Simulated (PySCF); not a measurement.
CHF3, charge -1, doublet, at the geometry of the source list (a state made from the parent by changing its charge; the spin is typed, not shown lowest) (in this run its highest filled SCF level lies above zero, so its values depend strongly on the basis, on diffuse functions most of all); PySCF with B3LYP/6-31G.

PySCF was given this input:
```python
from pyscf import gto, scf, dft

mol = gto.Mole()
mol.atom = '''
    F     1.091700   -0.611800   -0.382800
    C     0.001200    0.004600    0.058400
    F    -1.060500   -0.691700   -0.331000
    F    -0.056900    1.206900   -0.502900
    H     0.024500    0.092000    1.158400
'''
mol.basis = '6-31g'
mol.charge = -1
mol.spin = 1
mol.verbose = 4
mol.symmetry = True
mol.build()

mf = dft.UKS(mol)
mf.xc = 'b3lyp'
mf.kernel()
mf.analyze()
```

The log (banner, timings and long lists left out):

```
PySCF version 2.14.0

[INPUT] verbose = 4
[INPUT] num. atoms = 5
[INPUT] num. electrons = 35
[INPUT] charge = -1
[INPUT] spin (= nelec alpha-beta = 2S) = 1
[INPUT] symmetry True subgroup None
[INPUT] Mole.unit = angstrom
[INPUT] Symbol           X                Y                Z      unit          X                Y                Z       unit  Magmom
[...]
nuclear repulsion = 134.249340702609
point group symmetry = C1
symmetry origin: [0. 0. 0.]
symmetry axis x: [1. 0. 0.]
symmetry axis y: [0. 1. 0.]
symmetry axis z: [0. 0. 1.]
num. orbitals of irrep A = 38
number of shells = 22
number of NR pGTOs = 92
number of NR cGTOs = 38
basis = 6-31g
ecp = {}

******** <class 'pyscf.dft.uks.UKS'> ********
method = UKS
initial guess = minao
damping factor = 0
level_shift factor = 0
DIIS = <class 'pyscf.scf.diis.CDIIS'>
diis_start_cycle = 1
diis_space = 8
diis_damp = 0
SCF conv_tol = 1e-09
SCF conv_tol_grad = None
SCF max_cycles = 50
direct_scf = True
direct_scf_tol = 1e-13
number electrons alpha = 18  beta = 17
XC library pyscf.dft.libxc version 7.1.2
    S. Lehtola, C. Steigemann, M. J. T. Oliveira, and M. A. L. Marques,  SoftwareX 7, 1–5 (2018)
XC functionals = b3lyp
    P. J. Stephens, F. J. Devlin, C. F. Chabalowski, and M. J. Frisch,  J. Phys. Chem. 98, 11623 (1994)
radial grids:
    Treutler-Ahlrichs [JCP 102, 346 (1995); DOI:10.1063/1.469408] (M4) radial grids

becke partition: Becke, JCP 88, 2547 (1988); DOI:10.1063/1.454033
pruning grids: <function nwchem_prune>
grids dens level: 3
symmetrized grids: True
atomic radii adjust function: <function treutler_atomic_radii_adjust>
small_rho_cutoff = 0
Set gradient conv threshold to 3.16228e-05
tot grids = 66712
init E= -338.718487808785

cycle= 1 E= -337.813331144443  delta_E= 0.905  |g|= 0.577  |ddm|= 7.64
cycle= 2 E= -337.731575557133  delta_E= 0.0818  |g|= 0.789  |ddm|= 1.84
cycle= 3 E= -337.929950106893  delta_E= -0.198  |g|= 0.0217  |ddm|= 1.02
cycle= 4 E= -337.930366354948  delta_E= -0.000416  |g|= 0.00758  |ddm|= 0.212
cycle= 5 E= -337.930441553974  delta_E= -7.52e-05  |g|= 0.00236  |ddm|= 0.101
cycle= 6 E= -337.930465535159  delta_E= -2.4e-05  |g|= 0.000989  |ddm|= 0.109
cycle= 7 E= -337.930468609827  delta_E= -3.07e-06  |g|= 0.000116  |ddm|= 0.047
cycle= 8 E= -337.930468614785  delta_E= -4.96e-09  |g|= 0.000106  |ddm|= 0.000611
cycle= 9 E= -337.93046861846  delta_E= -3.68e-09  |g|= 1.43e-05  |ddm|= 0.000145
cycle= 10 E= -337.930468618626  delta_E= -1.66e-10  |g|= 1.81e-06  |ddm|= 9.45e-05
Extra cycle  E= -337.930468618635  delta_E= -9.89e-12  |g|= 8.35e-07  |ddm|= 4.66e-05
converged SCF energy = -337.930468618635  <S^2> = 0.75104496  2S+1 = 2.0010447
**** SCF Summaries ****
Total Energy =                        -337.930468618635416
Nuclear Repulsion Energy =             134.249340702609231
One-electron Energy =                 -744.530238796414778
Two-electron Energy =                  272.350429475170131
Two-electron Coulomb Energy =          309.968151336344476
DFT Exchange-Correlation Energy =      -37.617721861174374
**** MO energy ****
                             alpha | beta                alpha | beta
[...]
To work with the spin densities directly, `use mulliken_meta_spin()` only printing them here.

 ** Mulliken spin pop alpha/beta on meta-lowdin orthogonal AOs **
 ** Mulliken Spin Density (per AO)  **
spin_pop of  0 F 1s       -0.00000
spin_pop of  0 F 2s        0.00025
spin_pop of  0 F 3s        0.00011
spin_pop of  0 F 2px      -0.00450
spin_pop of  0 F 2py      -0.00187
spin_pop of  0 F 2pz       0.00452
spin_pop of  0 F 3px       0.00006
spin_pop of  0 F 3py       0.00003
spin_pop of  0 F 3pz       0.00008
spin_pop of  1 C 1s       -0.00000
spin_pop of  1 C 2s        0.07879
spin_pop of  1 C 3s        0.00132
spin_pop of  1 C 2px       0.00640
spin_pop of  1 C 2py       0.00740
spin_pop of  1 C 2pz       0.17607
spin_pop of  1 C 3px       0.00046
spin_pop of  1 C 3py       0.00050
spin_pop of  1 C 3pz       0.00684
spin_pop of  2 F 1s       -0.00000
spin_pop of  2 F 2s        0.00025
spin_pop of  2 F 3s        0.00011
spin_pop of  2 F 2px      -0.00442
spin_pop of  2 F 2py      -0.00225
spin_pop of  2 F 2pz       0.00483
spin_pop of  2 F 3px       0.00005
spin_pop of  2 F 3py       0.00003
spin_pop of  2 F 3pz       0.00009
spin_pop of  3 F 1s       -0.00000
spin_pop of  3 F 2s        0.00025
spin_pop of  3 F 3s        0.00011
spin_pop of  3 F 2px      -0.00048
spin_pop of  3 F 2py      -0.00514
spin_pop of  3 F 2pz       0.00375
spin_pop of  3 F 3px       0.00002
spin_pop of  3 F 3py       0.00008
spin_pop of  3 F 3pz       0.00007
spin_pop of  4 H 1s        0.43347
spin_pop of  4 H 2s        0.29272
 ** Mulliken Spin Density (per atom)  **
spin density of  0 F =     -0.00133
spin density of  1 C =      0.27778
spin density of  2 F =     -0.00132
spin density of  3 F =     -0.00133
spin density of  4 H =      0.72619
 ** Mulliken pop alpha/beta on meta-lowdin orthogonal AOs **
 ** Mulliken pop       alpha | beta **
[...]
In total            18.00000 | 17.00000
 ** Mulliken atomic charges   ( Nelec_alpha | Nelec_beta ) **
charge of  0F =     -0.30372  (     4.65120      4.65252 )
charge of  1C =      0.43747  (     2.92016      2.64237 )
charge of  2F =     -0.30369  (     4.65119      4.65250 )
charge of  3F =     -0.30376  (     4.65121      4.65255 )
charge of  4H =     -0.52630  (     1.12625      0.40005 )

WARN: System has nonzero charge -1; the dipole moment is origin-dependent.
Location of origin: [0. 0. 0.]

Dipole moment(X, Y, Z, Debye): -0.07710, -0.28843, -3.62475
```
